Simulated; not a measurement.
# BH− (doublet): correlated methods under varied settings at distance B1–H2 = 1.263 Å

What do other methods and options give for BH− (doublet) at this geometry, and how long do they take?

Computed with an electronic-structure code, Gaussian basis. Level: the settings change from run to run.

17 further runs of the same task are left out: 14 that didn't finish, 3 set aside as unsound or not needed.

### Step 1. The geometry

The geometry derives from a PBE0/def2-TZVPD stationary point (not a proven minimum). One bond is set to the value named and the two fragments are kept rigid.

2 atoms, charge -1, spin multiplicity 2.

Atoms are counted from 1 here; the program's logs count them from 0.

Bond lengths: B1–H2 1.263 Å.

### Step 2. CASSCF(1,6)/6-31G*

in.yaml reads:

```yaml
crystal:
  periodic: [false, false, false]
  atoms:
    - {symbol: B, position_ang: [0.000000, 0.000000, 0.000000]}
    - {symbol: H, position_ang: [0.000000, 0.000000, 1.262771]}
basis:
  gaussian: {orbitals: "6-31G*"}
total_charge: -1
magnetization: {spin_polarized: false, initial_magnetization: 1}
correlation: {active_space: {window: {electrons: 1, orbitals: 6}, states: [{multiplicity: 2, weights: [1, 1, 1, 1]}]}}
```

On the command line:

```
> dft run in.yaml --threads 1 --pin off --events-out ev --progress --plain --max-ram 2393MiB
```

Standard output:

```text
Functional definition: HF
  name "HF"
  cite "Fock, Z. Phys. 61, 126 (1930) doi:10.1007/BF01340294"
  parent pbe
  exchange = exact_x
  correlation = 0
272 factors; integrals over basis functions are off by at most 5.4e-8 eV
mean field evaluation 1: about -681.2634 eV, gradient 9.3e0 eV
mean field evaluation 2: about -681.2641 eV, gradient 9.3e0 eV
mean field evaluation 4: about -681.8484 eV, gradient 7.4e-1 eV
mean field evaluation 8: about -681.8526 eV, gradient 2.0e-4 eV
mean field evaluation 16: about -681.8526 eV, gradient 1.7e-6 eV
mean field -681.85261833 eV, -25.0576215475 hartree, gradient 8.3e-7 eV, S^2 0.750000; 2 other end points of the search recorded, 0 dependent functions left out
reference -681.85261833 eV, -25.0576215475 hartree; 4, 3 occupied and 13, 14 virtual orbitals, 272 factors
state -681.80371042 eV, -25.0558242148 hartree
state -681.80371042 eV, -25.0558242148 hartree
state -675.44631933 eV, -24.8221944015 hartree
state -668.32350721 eV, -24.5604358840 hartree
Total energy: -676.84431185 eV, -24.8735696788 hartree
```

It took 0.18 s on 1 thread of Arm Neoverse V2, shared host.

From the report: 6 determinants; active occupations (of the averaged states) 0.25, 0.25, 0.25, 0.25, 0.00, 0.00.

### Step 3. BCCD(T) on UHF/6-31G

in.yaml reads:

```yaml
crystal:
  periodic: [false, false, false]
  atoms:
    - {symbol: B, position_ang: [0.000000, 0.000000, 0.000000]}
    - {symbol: H, position_ang: [0.000000, 0.000000, 1.262771]}
basis:
  gaussian: {orbitals: 6-31G, point_charges: [{charge: 0.50, position_ang: [3.486, -0.915, -0.085]}]}
total_charge: -1
magnetization: {spin_polarized: true, initial_magnetization: 1}
correlation: {method: bccd_t, electrons: valence, diis_vectors: 2}
scf: {lower_state_search: off}
output: {forces: true}
```

Launched as before.

Standard output:

```text
Functional definition: HF
  name "HF"
  cite "Fock, Z. Phys. 61, 126 (1930) doi:10.1007/BF01340294"
  parent pbe
  exchange = exact_x
  correlation = 0
these checks for a lower state are left out or cut short: starts, cluster_reference, orbital_swaps, neighbouring_geometries, increment
158 factors; integrals over basis functions are off by at most 3.0e-4 eV
mean field evaluation 1: about -683.2516 eV, gradient 6.6e0 eV
mean field evaluation 2: about -683.2519 eV, gradient 6.5e0 eV
mean field evaluation 4: about -683.7662 eV, gradient 5.6e-1 eV
mean field evaluation 8: about -683.7726 eV, gradient 3.6e-3 eV
mean field evaluation 16: about -683.7726 eV, gradient 1.6e-3 eV
mean field -683.84896714 eV, -25.1309860130 hartree, gradient 1.2e-6 eV, S^2 1.088708; 0 other end points of the search recorded, 0 dependent functions left out
1 core orbitals not correlated: weight in the atoms' cores, before any rotation towards them, 1.000 or more for the frozen orbitals, at most 0.000 for the correlated occupied ones
reference -683.84896714 eV, -25.1309860130 hartree; 3, 2 occupied and 7, 8 virtual orbitals, 158 factors
second order -0.89528943 eV of doubles, -0.00000000 eV of singles
cycle   1  -1.14962246 eV  change   -2.5e-1 eV  update   5.0e-2
cycle   2  -1.30258619 eV  change   -1.5e-1 eV  update   3.1e-2
cycle   3  -1.35649951 eV  change   -5.4e-2 eV  update   2.1e-2
cycle   4  -1.37711587 eV  change   -2.1e-2 eV  update   1.3e-2
cycle   5  -1.38792992 eV  change   -1.1e-2 eV  update   8.4e-3
cycle   6  -1.39037552 eV  change   -2.4e-3 eV  update   5.5e-3
cycle   7  -1.39358175 eV  change   -3.2e-3 eV  update   5.2e-3
cycle   8  -1.39872814 eV  change   -5.1e-3 eV  update   4.8e-3
cycle   9  -1.40768970 eV  change   -9.0e-3 eV  update   4.5e-3
cycle  10  -1.40650810 eV  change    1.2e-3 eV  update   4.2e-3
cycle  11  -1.41590685 eV  change   -9.4e-3 eV  update   3.9e-3
cycle  12  -1.41150068 eV  change    4.4e-3 eV  update   3.5e-3
cycle  13  -1.41089345 eV  change    6.1e-4 eV  update   3.0e-3
cycle  14  -1.41750122 eV  change   -6.6e-3 eV  update   2.3e-3
cycle  15  -1.41646849 eV  change    1.0e-3 eV  update   1.7e-3
cycle  16  -1.40943111 eV  change    7.0e-3 eV  update   1.4e-3
cycle  17  -1.41012480 eV  change   -6.9e-4 eV  update   5.8e-4
cycle  18  -1.41043348 eV  change   -3.1e-4 eV  update   4.4e-4
cycle  19  -1.41041104 eV  change    2.2e-5 eV  update   2.9e-4
cycle  20  -1.41061500 eV  change   -2.0e-4 eV  update   2.5e-4
cycle  21  -1.41081662 eV  change   -2.0e-4 eV  update   1.9e-4
cycle  22  -1.41084872 eV  change   -3.2e-5 eV  update   1.6e-4
cycle  23  -1.41078650 eV  change    6.2e-5 eV  update   1.4e-4
cycle  24  -1.41068591 eV  change    1.0e-4 eV  update   1.2e-4
cycle  25  -1.41064316 eV  change    4.3e-5 eV  update   9.9e-5
cycle  26  -1.41064492 eV  change   -1.8e-6 eV  update   8.7e-5
cycle  27  -1.41065893 eV  change   -1.4e-5 eV  update   6.8e-5
cycle  28  -1.41068128 eV  change   -2.2e-5 eV  update   5.9e-5
cycle  29  -1.41068590 eV  change   -4.6e-6 eV  update   5.1e-5
cycle  30  -1.41068406 eV  change    1.8e-6 eV  update   4.9e-5
cycle  31  -1.41067932 eV  change    4.7e-6 eV  update   4.4e-5
cycle  32  -1.41066910 eV  change    1.0e-5 eV  update   4.2e-5
cycle  33  -1.41066545 eV  change    3.7e-6 eV  update   4.0e-5
cycle  34  -1.41066361 eV  change    1.8e-6 eV  update   3.8e-5
cycle  35  -1.41066542 eV  change   -1.8e-6 eV  update   3.3e-5
cycle  36  -1.41066875 eV  change   -3.3e-6 eV  update   3.0e-5
cycle  37  -1.41066697 eV  change    1.8e-6 eV  update   2.6e-5
cycle  38  -1.41066060 eV  change    6.4e-6 eV  update   2.3e-5
cycle  39  -1.41065522 eV  change    5.4e-6 eV  update   2.0e-5
cycle  40  -1.41065283 eV  change    2.4e-6 eV  update   1.9e-5
cycle  41  -1.41065460 eV  change   -1.8e-6 eV  update   1.8e-5
cycle  42  -1.41065641 eV  change   -1.8e-6 eV  update   1.8e-5
cycle  43  -1.41066001 eV  change   -3.6e-6 eV  update   1.7e-5
cycle  44  -1.41065871 eV  change    1.3e-6 eV  update   1.6e-5
cycle  45  -1.41065054 eV  change    8.2e-6 eV  update   1.5e-5
cycle  46  -1.41064448 eV  change    6.1e-6 eV  update   1.1e-5
cycle  47  -1.41064332 eV  change    1.2e-6 eV  update   9.4e-6
cycle  48  -1.41064526 eV  change   -1.9e-6 eV  update   8.0e-6
cycle  49  -1.41064823 eV  change   -3.0e-6 eV  update   7.0e-6
cycle  50  -1.41064890 eV  change   -6.7e-7 eV  update   6.5e-6
cycle  51  -1.41064794 eV  change    9.6e-7 eV  update   6.3e-6
cycle  52  -1.41064788 eV  change    6.0e-8 eV  update   5.4e-6
cycle  53  -1.41064822 eV  change   -3.4e-7 eV  update   5.3e-6
cycle  54  -1.41064747 eV  change    7.5e-7 eV  update   2.9e-6
cycle  55  -1.41064602 eV  change    1.4e-6 eV  update   2.2e-6
cycle  56  -1.41064527 eV  change    7.5e-7 eV  update   1.1e-6
cycle  57  -1.41064499 eV  change    2.9e-7 eV  update   7.3e-7
cycle  58  -1.41064517 eV  change   -1.9e-7 eV  update   6.1e-7
cycle  59  -1.41064504 eV  change    1.4e-7 eV  update   4.8e-7
cycle  60  -1.41064517 eV  change   -1.4e-7 eV  update   4.5e-7
cycle   1  -1.41064542 eV  update   4.4e-7
cycle   2  -1.41064542 eV  change   -1.7e-9 eV  update   4.4e-7
cycle   3  -1.41064540 eV  change    2.3e-8 eV  update   4.1e-7
cycle   4  -1.41064547 eV  change   -7.5e-8 eV  update   3.2e-7
cycle   5  -1.41064562 eV  change   -1.4e-7 eV  update   2.1e-7
cycle   6  -1.41064564 eV  change   -1.9e-8 eV  update   9.6e-8
cycle   7  -1.41064562 eV  change    2.0e-8 eV  update   5.8e-8
perturbative correction -0.02218033 eV, -0.0008151122 hartree
the calculation of the forces begins
Total energy: -685.28179309 eV, -25.1836413955 hartree
Atom 0 at     0.000000     0.000000     0.000000 Å, force     0.703024    -0.184528    -0.897509 eV/Å
Atom 1 at     0.000000     0.000000     1.262771 Å, force    -0.100608     0.026407     0.919265 eV/Å
Dipole moment:    -0.105480     0.027678     0.331042 e Å
Checks for a lower state left out: starts, cluster_reference, orbital_swaps, neighbouring_geometries, increment
```

Run time: 0.51 s. Hardware: 1 thread of Arm Neoverse V2, shared host.

From the report: ⟨S²⟩ of the determinant 1.089 (pure doublet: 0.75); correlation -1.4328 eV; largest double amplitude 0.13.

### Step 4. HF/cc-pVTZ

in.yaml reads:

```yaml
crystal:
  periodic: [false, false, false]
  atoms:
    - {symbol: B, position_ang: [0.000000, 0.000000, 0.000000]}
    - {symbol: H, position_ang: [0.000000, 0.000000, 1.262771]}
basis:
  gaussian: {orbitals: cc-pVTZ}
total_charge: -1
magnetization: {spin_polarized: false, initial_magnetization: 1}
hamiltonian: {xc: hf}
scf: {lower_state_search: light}
output: {orbitals: {seedname: orbitals}}
```

Launched as before.

Standard output:

```text
Functional definition: HF
  name "HF"
  cite "Fock, Z. Phys. 61, 126 (1930) doi:10.1007/BF01340294"
  parent pbe
  exchange = exact_x
  correlation = 0
313 factors; their error is unknown
mean field evaluation 1: about -681.9743 eV, gradient 1.1e1 eV
mean field evaluation 2: about -682.9162 eV, gradient 4.1e0 eV
mean field evaluation 4: about -683.0238 eV, gradient 2.0e-1 eV
mean field evaluation 8: about -683.0284 eV, gradient 8.2e-5 eV
mean field -683.02836088 eV, -25.1008292891 hartree, gradient 8.2e-5 eV, S^2 0.750000; 0 other end points of the search recorded, 0 dependent functions left out
reference -683.02836088 eV, -25.1008292891 hartree; 4, 3 occupied and 40, 41 virtual orbitals, 313 factors
Total energy: -683.02836088 eV, -25.1008292891 hartree
```

Wall time 0.12 s (1 thread of Arm Neoverse V2, shared host).

### Step 5. CASSCF(7,6)/aug-cc-pVDZ

in.yaml reads:

```yaml
crystal:
  periodic: [false, false, false]
  atoms:
    - {symbol: B, position_ang: [0.000000, 0.000000, 0.000000]}
    - {symbol: H, position_ang: [0.000000, 0.000000, 1.262771]}
basis:
  gaussian: {orbitals: aug-cc-pVDZ}
total_charge: -1
magnetization: {spin_polarized: false, initial_magnetization: 1}
correlation: {active_space: {window: {electrons: 7, orbitals: 6}, states: [{multiplicity: 2, weights: [1, 1, 1, 1]}, {multiplicity: 4, weights: [1]}], root: 3}}
accuracy: high
```

The command is unchanged.

Standard output:

```text
Functional definition: HF
  name "HF"
  cite "Fock, Z. Phys. 61, 126 (1930) doi:10.1007/BF01340294"
  parent pbe
  exchange = exact_x
  correlation = 0
538 factors; integrals over basis functions are off by at most 2.4e-9 eV
mean field evaluation 1: about -681.0096 eV, gradient 1.5e1 eV
mean field evaluation 2: about -681.0102 eV, gradient 1.5e1 eV
mean field evaluation 4: about -683.1779 eV, gradient 2.0e0 eV
mean field evaluation 8: about -683.2515 eV, gradient 1.7e-1 eV
mean field evaluation 16: about -683.2525 eV, gradient 1.2e-7 eV
mean field evaluation 32: about -682.2564 eV, gradient 7.7e0 eV
mean field evaluation 64: about -682.3191 eV, gradient 1.8e-8 eV
mean field evaluation 96: about -683.2086 eV, gradient 1.1e0 eV
mean field evaluation 128: about -683.2728 eV, gradient 2.8e-1 eV
mean field -683.25251610 eV, -25.1090668416 hartree, gradient 1.4e-8 eV, S^2 0.750000; 15 other end points of the search recorded, 0 dependent functions left out
reference -683.25251610 eV, -25.1090668416 hartree; 4, 3 occupied and 28, 29 virtual orbitals, 538 factors
state -683.79009253 eV, -25.1288224107 hartree
state -683.79009253 eV, -25.1288224107 hartree
state -681.72248211 eV, -25.0528391293 hartree
state -681.72248211 eV, -25.0528391293 hartree
state -683.54377542 eV, -25.1197704240 hartree
the orbitals are reached from those of the next higher spin: the first search ends at -682.75365193 eV, -25.0907339213 hartree
Total energy: -681.72248211 eV, -25.0528391293 hartree
```

Run time: 4.6 s. Hardware: 1 thread of Arm Neoverse V2, shared host.

From the report: 300 determinants; active occupations (of the averaged states) 2.00, 1.98, 1.38, 0.81, 0.81, 0.02.

### Step 6. CASCI(3,5)/aug-cc-pVDZ

in.yaml reads:

```yaml
crystal:
  periodic: [false, false, false]
  atoms:
    - {symbol: B, position_ang: [0.000000, 0.000000, 0.000000]}
    - {symbol: H, position_ang: [0.000000, 0.000000, 1.262771]}
basis:
  gaussian: {orbitals: aug-cc-pVDZ, point_charges: [{charge: 0.50, position_ang: [2.746, 0.477, -0.641]}]}
total_charge: -1
magnetization: {spin_polarized: false, initial_magnetization: 1}
correlation: {active_space: {window: {electrons: 3, orbitals: 5}, fixed_orbitals: true}}
scf: {lower_state_search: off}
```

The command is unchanged.

Standard output:

```text
Functional definition: HF
  name "HF"
  cite "Fock, Z. Phys. 61, 126 (1930) doi:10.1007/BF01340294"
  parent pbe
  exchange = exact_x
  correlation = 0
these checks for a lower state are left out or cut short: stability, starts, cluster_reference, orbital_swaps, neighbouring_geometries, increment
315 factors; integrals over basis functions are off by at most 4.2e-4 eV
mean field evaluation 1: about -684.2592 eV, gradient 1.5e1 eV
mean field evaluation 2: about -684.2590 eV, gradient 1.5e1 eV
mean field evaluation 4: about -686.2427 eV, gradient 1.7e0 eV
mean field evaluation 8: about -686.3028 eV, gradient 6.0e-2 eV
mean field -686.30304926 eV, -25.2211718673 hartree, gradient 2.1e-6 eV, S^2 0.750000; 0 other end points of the search recorded, 0 dependent functions left out
reference -686.30304926 eV, -25.2211718673 hartree; 4, 3 occupied and 28, 29 virtual orbitals, 315 factors
state -686.31347747 eV, -25.2215550970 hartree
Total energy: -686.31347747 eV, -25.2215550970 hartree
Checks for a lower state left out: stability, starts, cluster_reference, orbital_swaps, neighbouring_geometries, increment
```

It took 0.12 s on 1 thread of Arm Neoverse V2, shared host.

From the report: 50 determinants; active occupations 2.00, 1.00, 0.00, 0.00, 0.00.

### Step 7. CCSDT on ROHF/cc-pVDZ

in.yaml reads:

```yaml
crystal:
  periodic: [false, false, false]
  atoms:
    - {symbol: B, position_ang: [0.000000, 0.000000, 0.000000]}
    - {symbol: H, position_ang: [0.000000, 0.000000, 1.262771]}
basis:
  gaussian: {orbitals: cc-pVDZ, point_charges: [{charge: -0.50, position_ang: [4.769, -0.805, 0.972]}]}
total_charge: -1
magnetization: {spin_polarized: false, initial_magnetization: 1}
correlation: {method: ccsdt, electrons: outside_noble_gas, diis_vectors: 4}
output: {forces: true}
```

Launched as before.

Standard output:

```text
Functional definition: HF
  name "HF"
  cite "Fock, Z. Phys. 61, 126 (1930) doi:10.1007/BF01340294"
  parent pbe
  exchange = exact_x
  correlation = 0
317 factors; integrals over basis functions are off by at most 1.1e-7 eV
mean field evaluation 1: about -680.5112 eV, gradient 9.8e0 eV
mean field evaluation 2: about -680.5114 eV, gradient 9.8e0 eV
mean field evaluation 4: about -681.2705 eV, gradient 9.3e-1 eV
mean field evaluation 8: about -681.2789 eV, gradient 3.7e-4 eV
mean field evaluation 16: about -681.2393 eV, gradient 5.1e-1 eV
mean field evaluation 32: about -681.2085 eV, gradient 8.4e-2 eV
mean field evaluation 64: about -678.4832 eV, gradient 9.1e-3 eV
mean field evaluation 96: about -678.5860 eV, gradient 1.5e0 eV
mean field evaluation 128: about -681.2789 eV, gradient 5.2e-4 eV
mean field -681.27887582 eV, -25.0365368989 hartree, gradient 4.0e-6 eV, S^2 0.750000; 8 other end points of the search recorded, 0 dependent functions left out
mean field evaluation 160: about -680.5755 eV, gradient 7.7e0 eV
mean field evaluation 192: about -681.4302 eV, gradient 4.1e-3 eV
mean field evaluation 224: about -681.4186 eV, gradient 6.9e-2 eV
determinant -681.27887582 eV, -25.0365368989 hartree, with singles and doubles -683.89704303 eV, -25.1327527692 hartree
determinant -681.20174633 eV, -25.0337024424 hartree, with singles and doubles -683.82493450 eV, -25.1301028299 hartree
determinant -678.64602910 eV, -24.9397815668 hartree, with singles and doubles -681.24110754 eV, -25.0351489403 hartree
determinant -678.48321421 eV, -24.9337982298 hartree, with singles and doubles -681.07202155 eV, -25.0289351446 hartree
determinant -681.27887582 eV, -25.0365368989 hartree, with singles and doubles -683.89746818 eV, -25.1327683931 hartree
determinant -681.20174633 eV, -25.0337024424 hartree, with singles and doubles -683.82545765 eV, -25.1301220552 hartree
mean field evaluation 256: about -681.2789 eV, gradient 1.2e-6 eV
1 core orbitals not correlated: weight in the atoms' cores, before any rotation towards them, 1.000 or more for the frozen orbitals, at most 0.000 for the correlated occupied ones
reference -681.27887582 eV, -25.0365368989 hartree; 3, 2 occupied and 15, 16 virtual orbitals, 317 factors
second order -1.91967630 eV of doubles, -0.05183226 eV of singles
cycle   1  -2.41260648 eV  change   -4.4e-1 eV  update   6.0e-2
cycle   2  -2.65424585 eV  change   -2.4e-1 eV  update   2.9e-2
cycle   3  -2.68533135 eV  change   -3.1e-2 eV  update   1.1e-2
cycle   4  -2.68718390 eV  change   -1.9e-3 eV  update   3.5e-3
cycle   5  -2.68532778 eV  change    1.9e-3 eV  update   1.6e-3
cycle   6  -2.68605587 eV  change   -7.3e-4 eV  update   7.1e-4
cycle   7  -2.68641723 eV  change   -3.6e-4 eV  update   2.9e-4
cycle   8  -2.68628701 eV  change    1.3e-4 eV  update   9.1e-5
cycle   9  -2.68614900 eV  change    1.4e-4 eV  update   5.7e-5
cycle  10  -2.68611858 eV  change    3.0e-5 eV  update   4.2e-5
cycle  11  -2.68612623 eV  change   -7.7e-6 eV  update   3.5e-5
cycle  12  -2.68614974 eV  change   -2.4e-5 eV  update   2.9e-5
cycle  13  -2.68615305 eV  change   -3.3e-6 eV  update   2.5e-5
cycle  14  -2.68613753 eV  change    1.6e-5 eV  update   2.1e-5
cycle  15  -2.68613042 eV  change    7.1e-6 eV  update   1.3e-5
cycle  16  -2.68613570 eV  change   -5.3e-6 eV  update   7.2e-6
cycle  17  -2.68613858 eV  change   -2.9e-6 eV  update   3.8e-6
cycle  18  -2.68614030 eV  change   -1.7e-6 eV  update   2.4e-6
cycle  19  -2.68614006 eV  change    2.3e-7 eV  update   1.4e-6
cycle  20  -2.68613993 eV  change    1.4e-7 eV  update   9.5e-7
cycle  21  -2.68613984 eV  change    8.9e-8 eV  update   7.5e-7
cycle  22  -2.68613987 eV  change   -3.1e-8 eV  update   6.0e-7
cycle  23  -2.68613990 eV  change   -3.1e-8 eV  update   5.2e-7
cycle  24  -2.68613981 eV  change    9.5e-8 eV  update   4.5e-7
cycle  25  -2.68613983 eV  change   -2.6e-8 eV  update   3.1e-7
cycle  26  -2.68613980 eV  change    3.3e-8 eV  update   2.0e-7
cycle  27  -2.68613981 eV  change   -1.1e-8 eV  update   1.2e-7
cycle  28  -2.68613983 eV  change   -2.1e-8 eV  update   7.7e-8
cycle  29  -2.68613984 eV  change   -8.0e-9 eV  update   4.0e-8
cycle  30  -2.68613983 eV  change    1.2e-8 eV  update   2.5e-8
the calculation of the forces begins
Total energy: -683.96501565 eV, -25.1352507169 hartree
Atom 0 at     0.000000     0.000000     0.000000 Å, force    -0.262483     0.044307    -0.708451 eV/Å
Atom 1 at     0.000000     0.000000     1.262771 Å, force     0.019663    -0.003319     0.653753 eV/Å
Dipole moment:     0.055535    -0.009374     0.396750 e Å
```

Wall time 2.4 s (1 thread of Arm Neoverse V2, shared host).

From the report: correlation -2.6861 eV; T1 0.018; largest double amplitude 0.12.

[end of part 1 of 2]
